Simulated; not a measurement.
**AlBH2 (triplet): inputs that go wrong at scale of all distances = 1.122**

2 inputs are run for AlBH2 (triplet) as typed; the log has to tell whether the result can be used and what must change.

Program: an electronic-structure code, Gaussian basis. Level of theory: the settings change from run to run. These are calculated values, not measurements.

17 further runs of the same task are left out: 16 that didn't finish, 1 set aside as unsound or not needed.

### 1 The system

The geometry derives from a PBE0/def2-TZVP stationary point (not a proven minimum). All distances are scaled together.

4 atoms, charge 0, spin multiplicity 3.

Atoms are counted from 1 here; the program's logs count them from 0.

Bond lengths: B1–Al2 2.142 Å, B1–H3 1.327 Å, Al2–H4 1.762 Å. Angles: Al2–B1–H3 180.0°, B1–Al2–H4 180.0°.

### 2 Try 1

in.yaml

```yaml
crystal:
  periodic: [false, false, false]
  atoms:
    - {symbol: B, position_ang: [0.000000, 0.000000, 1.179591]}
    - {symbol: Al, position_ang: [0.000000, 0.000000, -0.962097]}
    - {symbol: H, position_ang: [0.000000, 0.000000, 2.507016]}
    - {symbol: H, position_ang: [0.000000, 0.000000, -2.724510]}
basis:
  gaussian: {orbitals: def2-SVP}
magnetization: {spin_polarized: true, initial_magnetization: 3}
correlation: {method: ccsd, electrons: valence}
output: {forces: true}
```

Started as:

```console
$ dft run in.yaml --threads 1 --pin off --events-out ev --progress --plain --max-ram 2393MiB
```

The log of the run:

```text
Error: a molecule whose nuclei and cores have a total charge of 20 cannot have a net charge of 0 together with 3 unpaired electrons
```

Run time: 0.03 s. Hardware: 1 thread of Arm Neoverse N1, shared host.

Diagnosis: The run was refused. The number of unpaired electrons doesn't fit the electron count. To mend it, make charge and initial_magnetization agree.

### 3 Try 2

in.yaml

```yaml
crystal:
  periodic: [false, false, false]
  atoms:
    - {symbol: B, position_ang: [0.000000, 0.000000, 1.179591]}
    - {symbol: Al, position_ang: [0.000000, 0.000000, -0.962097]}
    - {symbol: H, position_ang: [0.000000, 0.000000, 2.507016]}
    - {symbol: H, position_ang: [0.000000, 0.000000, -2.724510]}
basis:
  gaussian: {orbitals: "6-31G*"}
magnetization: {spin_polarized: false, initial_magnetization: 2}
correlation: {method: fic_mrcisd_q, electrons: outside_noble_gas, active_space: {window: {electrons: 2, orbitals: 1}}}
accuracy: high
scf: {lower_state_search: off}
```

The command is unchanged.

The log of the run:

```text
Functional definition: HF
  name "HF"
  cite "Fock, Z. Phys. 61, 126 (1930) doi:10.1007/BF01340294"
  parent pbe
  exchange = exact_x
  correlation = 0
these checks for a lower state are left out or cut short: stability, starts, cluster_reference, orbital_swaps, neighbouring_geometries, increment
701 factors; integrals over basis functions are off by at most 3.4e-9 eV
mean field evaluation 1: about -7280.5986 eV, gradient 9.9e0 eV
mean field evaluation 2: about -7280.6176 eV, gradient 9.9e0 eV
mean field evaluation 4: about -7281.4915 eV, gradient 7.8e-1 eV
mean field evaluation 8: about -7281.4943 eV, gradient 3.0e-1 eV
mean field evaluation 16: about -7281.4949 eV, gradient 1.2e-8 eV
mean field -7281.49487969 eV, -267.5900012542 hartree, gradient 1.2e-8 eV, S^2 2.000000; 0 other end points of the search recorded, 0 dependent functions left out
reference -7281.49487969 eV, -267.5900012542 hartree; 11, 9 occupied and 27, 29 virtual orbitals, 701 factors
Error: 2 electrons in 1 orbitals form no window around the highest filled level of the reference
```

Wall time 0.54 s (1 thread of Arm Neoverse N1, shared host).

Diagnosis: The run stopped with an error. The active window can't be built from these electrons and orbitals. Fix: choose counts that fit the spin, the electrons and the basis.

### 4 Summary

```
try                 level                ended                                                               cause    time
  1  CCSD on UHF/def2-SVP              refused     the number of unpaired electrons doesn't fit the electron count  0.03 s
  2  MRCISD+Q(2,1)/6-31G*  stopped by an error  the active window can't be built from these electrons and orbitals  0.54 s
```

1 refused, 1 stopped by an error.
